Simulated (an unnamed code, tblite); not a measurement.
**The cluster VTe₂: which spin state is lowest**

Is the doublet the ground state of the cluster VTe₂? Other spin states are computed and compared level by level.

Method: as each input shows; program: unnamed code, Gaussian basis.

The runs, in order: quartet, relaxed (GFN1-xTB, GFN2-xTB, PBE0-D4/def2-TZVP, PBE-D4/def2-TZVP, r2SCAN-D4/def2-TZVP, HF/def2-TZVP, BHLYP-D4/def2-TZVP, PBE-QIDH/def2-TZVP, revPBE-D4/def2-TZVP, ωB97M-V/def2-TZVP, CCSD(T)/def2-SVP, MP2/def2-TZVP, RPA/def2-TZVP); the doublet's energies come from earlier runs.

4 further runs of the same task are left out: 1 for a known fault of the program, 1 that didn't finish, 2 set aside as unsound or not needed. Runs told in other sessions of the task aren't counted.

## Step 1: The structure

The doublet was relaxed beforehand with PBE0-D4/def2-TZVP. At that level it is the lowest of the isomers that a small search found.

3 atoms, charge 0, spin multiplicity 2.

Atoms are counted from 1 here; the program's logs count them from 0.

Bond lengths: V1–Te2 2.566 Å, V1–Te3 2.566 Å, Te2–Te3 2.758 Å. Angles: Te2–V1–Te3 65.0°, V1–Te2–Te3 57.5°, V1–Te3–Te2 57.5°.

Te takes a core potential in the def2 sets. No spin-orbit coupling is included.

## Step 2: Relaxing the quartet

Input file in.yaml:

```yaml
crystal:
  periodic: [false, false, false]
  atoms:
    - {symbol: V, position_ang: [-0.611674, -1.306364, 0.000482]}
    - {symbol: Te, position_ang: [-0.942864, 1.237882, -0.019454]}
    - {symbol: Te, position_ang: [1.554538, 0.068483, 0.018982]}
basis:
  gaussian: {orbitals: def2-TZVP}
magnetization: {spin_polarized: true, initial_magnetization: 3}
hamiltonian: {xc: pbe0, dispersion: d4}
scf: {lower_state_search: "off"}
output: {orbitals: {seedname: orbitals}}
relax: {f_tol: 0.02, max_steps: 100}
```

Command:

```sh
dft run in.yaml --threads 4 --pin off --events-out ev --progress --plain --max-ram 3916MiB
```

The program printed (excerpt; [...] marks lines left out):

```text
Functional definition: PBE0
  name "PBE0"
  cite "Adamo & Barone, J. Chem. Phys. 110, 6158 (1999) doi:10.1063/1.478522"
  cite "Perdew, Burke & Ernzerhof, Phys. Rev. Lett. 77, 3865 (1996) doi:10.1103/PhysRevLett.77.3865"
  parent pbe
[...]
1489 factors; integrals over basis functions are off by at most 2.7e-4 eV
[...]
mean field -40270.21700005 eV, -1479.9031786182 hartree, gradient 2.6e-6 eV, S^2 3.977628; 0 other end points of the search recorded, 0 dependent functions left out
[...]
reference -40270.21702611 eV, -1479.9031795760 hartree; 37, 34 occupied and 108, 111 virtual orbitals, 1489 factors
relax step   1: F+E_penalty+E_count = -40270.34232513 eV  Δ(F+E_penalty+E_count) = +0.000e0 eV  max|allowed force component| = 3.262e-1 eV/Å  Δτ_max = 0.0000 Å  (42 SCF iters, accepted)
[...]
relax step   3: F+E_penalty+E_count = -40270.34843185 eV  Δ(F+E_penalty+E_count) = -6.107e-3 eV  max|allowed force component| = 3.184e-2 eV/Å  Δτ_max = 0.0201 Å  (47 SCF iters, accepted)
[...]
relax step   4: F+E_penalty+E_count = -40270.34850620 eV  Δ(F+E_penalty+E_count) = -7.435e-5 eV  max|allowed force component| = 9.776e-4 eV/Å  Δτ_max = 0.0024 Å  (30 SCF iters, accepted)
Total energy: -40270.34853235 eV, -1479.9080123414 hartree
Atom 0 at    -0.621217    -1.326727     0.000489 Å, force    -0.000486    -0.000978     0.000000 eV/Å
Atom 1 at    -0.931047     1.244757    -0.019349 Å, force     0.000062     0.000551    -0.000003 eV/Å
Atom 2 at     1.552264     0.081970     0.018870 Å, force     0.000424     0.000427     0.000003 eV/Å
Dipole moment:    -0.501199    -1.070432     0.000392 e Å
Checks for a lower state left out: stability, starts, cluster_reference, orbital_swaps, neighbouring_geometries, increment
```

Wall time 18 s (4 threads of Arm Neoverse V2, shared host).

Relaxation path:

| step | energy from step 1 (eV) | largest force component (eV/Å) |
| --- | --- | --- |
| 1 | 0.0000 | 0.3262 |
| 2 | 0.0003 | 0.2458 |
| 3 | -0.0061 | 0.0318 |
| 4 | -0.0062 | 0.0010 |

Distances of close pairs at the start and the end, largest changes first:

| bond | before (Å) | after (Å) | change (Å) |
| --- | --- | --- | --- |
| V1–Te3 | 2.566 | 2.590 | +0.024 |
| V1–Te2 | 2.566 | 2.590 | +0.024 |
| Te2–Te3 | 2.758 | 2.742 | -0.016 |

## Step 3: Quartet, first pass, PBE0-D4/def2-SVP

start.molden holds the orbitals of an earlier run on this state, given as this run's starting guess.

Input file in.yaml:

```yaml
crystal:
  periodic: [false, false, false]
  atoms:
    - {symbol: V, position_ang: [-0.621217, -1.326727, 0.000489]}
    - {symbol: Te, position_ang: [-0.931047, 1.244757, -0.019349]}
    - {symbol: Te, position_ang: [1.552264, 0.081970, 0.018870]}
basis:
  gaussian: {orbitals: def2-SVP, initial_orbitals: start.molden}
magnetization: {spin_polarized: true, initial_magnetization: 3}
hamiltonian: {xc: pbe0, dispersion: d4}
output: {orbitals: {seedname: orbitals}}
```

The command is unchanged.

The program printed (excerpt; [...] marks lines left out):

```text
Functional definition: PBE0
  name "PBE0"
  cite "Adamo & Barone, J. Chem. Phys. 110, 6158 (1999) doi:10.1063/1.478522"
  cite "Perdew, Burke & Ernzerhof, Phys. Rev. Lett. 77, 3865 (1996) doi:10.1103/PhysRevLett.77.3865"
  parent pbe
[...]
1016 factors; integrals over basis functions are off by at most 5.2e-4 eV
[...]
mean field -40266.16846809 eV, -1479.7543978129 hartree, gradient 1.8e-6 eV, S^2 3.954658; 5 other end points of the search recorded, 0 dependent functions left out
reference -40266.16850101 eV, -1479.7543990228 hartree; 37, 34 occupied and 46, 49 virtual orbitals, 1016 factors
Total energy: -40266.29379868 eV, -1479.7590036272 hartree
```

Run time: 9.5 s. Hardware: 4 threads of Arm Neoverse V2, shared host.

HOMO -5.12 eV, LUMO -2.47 eV (over both spins); ⟨S²⟩ 3.955 (pure: 3.75). Doubts: spin contamination.

## Step 4: Quartet, GFN1-xTB

Tight binding, by tblite at 300 K electronic temperature and without a spin-polarisation term:

```python
tblite.interface.Calculator('GFN1-xTB', numbers, positions, charge=0, uhf=3).singlepoint()
```

Energy -243.7980 eV.

## Step 5: Quartet, GFN2-xTB

Tight binding, by tblite at 300 K electronic temperature and without a spin-polarisation term:

```python
tblite.interface.Calculator('GFN2-xTB', numbers, positions, charge=0, uhf=3).singlepoint()
```

Energy -219.3967 eV.

## Step 6: Quartet, PBE0-D4/def2-TZVP

in.yaml, as its differences from that of step 3:

```diff
@@ -7,5 +7,6 @@
 basis:
-  gaussian: {orbitals: def2-SVP, initial_orbitals: start.molden}
+  gaussian: {orbitals: def2-TZVP, initial_orbitals: start.molden}
 magnetization: {spin_polarized: true, initial_magnetization: 3}
 hamiltonian: {xc: pbe0, dispersion: d4}
+scf: {omitted_lower_state_checks: [starts]}
 output: {orbitals: {seedname: orbitals}}
```

The command is unchanged.

The program printed (excerpt; [...] marks lines left out):

```text
Functional definition: PBE0
  name "PBE0"
  cite "Adamo & Barone, J. Chem. Phys. 110, 6158 (1999) doi:10.1063/1.478522"
  cite "Perdew, Burke & Ernzerhof, Phys. Rev. Lett. 77, 3865 (1996) doi:10.1103/PhysRevLett.77.3865"
  parent pbe
[...]
1355 factors; integrals over basis functions are off by at most 4.3e-4 eV
[...]
mean field -40270.22320742 eV, -1479.9034067352 hartree, gradient 2.7e-6 eV, S^2 4.000746; 0 other end points of the search recorded, 0 dependent functions left out
reference -40270.22323358 eV, -1479.9034076965 hartree; 37, 34 occupied and 108, 111 virtual orbitals, 1355 factors
Total energy: -40270.34853125 eV, -1479.9080123009 hartree
Checks for a lower state left out: starts
```

Wall time 9 s (4 threads of Arm Neoverse V2, shared host); peak memory 0.6 GiB.

Report: HOMO -5.35 eV, LUMO -2.62 eV (over both spins); ⟨S²⟩ 4.001 (pure: 3.75). Doubts: spin contamination.

## Step 7: Quartet, PBE-D4/def2-TZVP

in.yaml, as its differences from that of step 6:

```diff
@@ -9,3 +9,3 @@
 magnetization: {spin_polarized: true, initial_magnetization: 3}
-hamiltonian: {xc: pbe0, dispersion: d4}
+hamiltonian: {xc: pbe, dispersion: d4}
 scf: {omitted_lower_state_checks: [starts]}
```

Same command.

The program printed:

```text
Functional definition: PBE
  name "PBE"
  cite "Perdew, Burke & Ernzerhof, Phys. Rev. Lett. 77, 3865 (1996) doi:10.1103/PhysRevLett.77.3865"
  parent pbe
  parameter kappa = 0.804
  parameter beta = 0.06672455060314922
  exchange = pbe_x(kappa = kappa, mu = beta*pi^2/3)
  correlation = pbe_c(beta = beta)
these checks for a lower state are left out or cut short: starts
1206 factors; their error is unknown
mean field evaluation 1: about -40269.0946 eV, gradient 6.1e0 eV
mean field evaluation 2: about -40269.3078 eV, gradient 4.2e-1 eV
mean field evaluation 4: about -40269.0678 eV, gradient 5.5e-1 eV
mean field evaluation 8: about -40269.0681 eV, gradient 4.1e-5 eV
mean field -40269.06811441 eV, -1479.8609578497 hartree, gradient 1.2e-5 eV, S^2 4.036620; 0 other end points of the search recorded, 0 dependent functions left out
reference -40269.06815056 eV, -1479.8609591782 hartree; 37, 34 occupied and 108, 111 virtual orbitals, 1206 factors
Total energy: -40269.21597997 eV, -1479.8663918088 hartree
Checks for a lower state left out: starts
```

Run time: 3.1 s. Hardware: 4 threads of Arm Neoverse V2, shared host.

From the report: HOMO -4.04 eV, LUMO -3.51 eV (over both spins); ⟨S²⟩ 4.037 (pure: 3.75). Doubts: spin contamination.

## Step 8: Quartet, r2SCAN-D4/def2-TZVP

in.yaml, as its differences from that of step 7:

```diff
@@ -9,3 +9,3 @@
 magnetization: {spin_polarized: true, initial_magnetization: 3}
-hamiltonian: {xc: pbe, dispersion: d4}
+hamiltonian: {xc: r2scan, dispersion: d4}
 scf: {omitted_lower_state_checks: [starts]}
```

Launched as before.

The program printed (excerpt; [...] marks lines left out):

```text
Functional definition: r2SCAN
  name "r2SCAN"
  cite "Furness, Kaplan, Ning, Perdew & Sun, J. Phys. Chem. Lett. 11, 8208 (2020) doi:10.1021/acs.jpclett.0c02405"
  cite "Furness, Kaplan, Ning, Perdew & Sun, J. Phys. Chem. Lett. 11, 9248 (2020) doi:10.1021/acs.jpclett.0c03077"
  parent r2scan
[...]
1206 factors; their error is unknown
[...]
mean field -40280.42545759 eV, -1480.2783325135 hartree, gradient 5.9e-6 eV, S^2 4.105722; 0 other end points of the search recorded, 0 dependent functions left out
reference -40280.42547517 eV, -1480.2783331595 hartree; 37, 34 occupied and 108, 111 virtual orbitals, 1206 factors
Total energy: -40280.44987510 eV, -1480.2792298405 hartree
Checks for a lower state left out: starts
```

Run time: 19 s. Hardware: 4 threads of Arm Neoverse V2, shared host.

Report: HOMO -4.44 eV, LUMO -3.49 eV (over both spins); ⟨S²⟩ 4.106 (pure: 3.75). Doubts: spin contamination.

## Step 9: Quartet, HF/def2-TZVP

in.yaml, as its differences from that of step 8:

```diff
@@ -9,3 +9,3 @@
 magnetization: {spin_polarized: true, initial_magnetization: 3}
-hamiltonian: {xc: r2scan, dispersion: d4}
+hamiltonian: {xc: hf}
 scf: {omitted_lower_state_checks: [starts]}
```

Same command.

The program printed:

```text
Functional definition: HF
  name "HF"
  cite "Fock, Z. Phys. 61, 126 (1930) doi:10.1007/BF01340294"
  parent pbe
  exchange = exact_x
  correlation = 0
these checks for a lower state are left out or cut short: starts
1355 factors; integrals over basis functions are off by at most 4.3e-4 eV
mean field evaluation 1: about -40188.5343 eV, gradient 1.6e1 eV
mean field evaluation 2: about -40190.1169 eV, gradient 3.1e0 eV
mean field evaluation 4: about -40190.2024 eV, gradient 2.0e-1 eV
mean field evaluation 8: about -40190.2579 eV, gradient 1.1e0 eV
mean field evaluation 16: about -40190.3004 eV, gradient 2.6e-5 eV
mean field -40190.30036941 eV, -1476.9662966119 hartree, gradient 4.6e-6 eV, S^2 3.805816; 0 other end points of the search recorded, 0 dependent functions left out
reference -40190.30036941 eV, -1476.9662966119 hartree; 37, 34 occupied and 108, 111 virtual orbitals, 1355 factors
Total energy: -40190.30036941 eV, -1476.9662966119 hartree
Checks for a lower state left out: starts
```

It took 7 s on 4 threads of Arm Neoverse V2, shared host; peak memory 0.56 GiB.

From the report: HOMO -6.65 eV, LUMO -1.04 eV (over both spins); ⟨S²⟩ 3.806 (pure: 3.75).

## Step 10: Quartet, BHLYP-D4/def2-TZVP

in.yaml, as its differences from that of step 9:

```diff
@@ -9,3 +9,3 @@
 magnetization: {spin_polarized: true, initial_magnetization: 3}
-hamiltonian: {xc: hf}
+hamiltonian: {xc: {name: BHLYP}, dispersion: d4}
 scf: {omitted_lower_state_checks: [starts]}
```

Same command.

The program printed:

```text
Functional definition: BHLYP
  name "BHLYP"
  cite "Becke, J. Chem. Phys. 98, 1372 (1993) doi:10.1063/1.464304"
  cite "Becke, Phys. Rev. A 38, 3098 (1988) doi:10.1103/PhysRevA.38.3098"
  cite "Lee, Yang & Parr, Phys. Rev. B 37, 785 (1988) doi:10.1103/PhysRevB.37.785"
  parameter a = 0.5
  exchange = (1 - a)*b88_x + a*exact_x
  correlation = lyp_c
these checks for a lower state are left out or cut short: starts
1355 factors; integrals over basis functions are off by at most 4.3e-4 eV
mean field evaluation 1: about -40270.5518 eV, gradient 5.3e0 eV
mean field evaluation 2: about -40270.7888 eV, gradient 8.0e-1 eV
mean field evaluation 4: about -40270.9669 eV, gradient 7.6e-2 eV
mean field evaluation 8: about -40270.9934 eV, gradient 3.8e-2 eV
mean field evaluation 16: about -40270.9937 eV, gradient 1.1e-5 eV
mean field -40270.99370110 eV, -1479.9317218556 hartree, gradient 6.2e-6 eV, S^2 3.823915; 0 other end points of the search recorded, 0 dependent functions left out
reference -40270.99383786 eV, -1479.9317268812 hartree; 37, 34 occupied and 108, 111 virtual orbitals, 1355 factors
Total energy: -40271.30726382 eV, -1479.9432450729 hartree
Checks for a lower state left out: starts
```

Run time: 14 s. Hardware: 4 threads of Arm Neoverse V2, shared host; peak memory 0.61 GiB.

HOMO -5.70 eV, LUMO -2.23 eV (over both spins); ⟨S²⟩ 3.824 (pure: 3.75).

(Continued in part 2 of 2.)
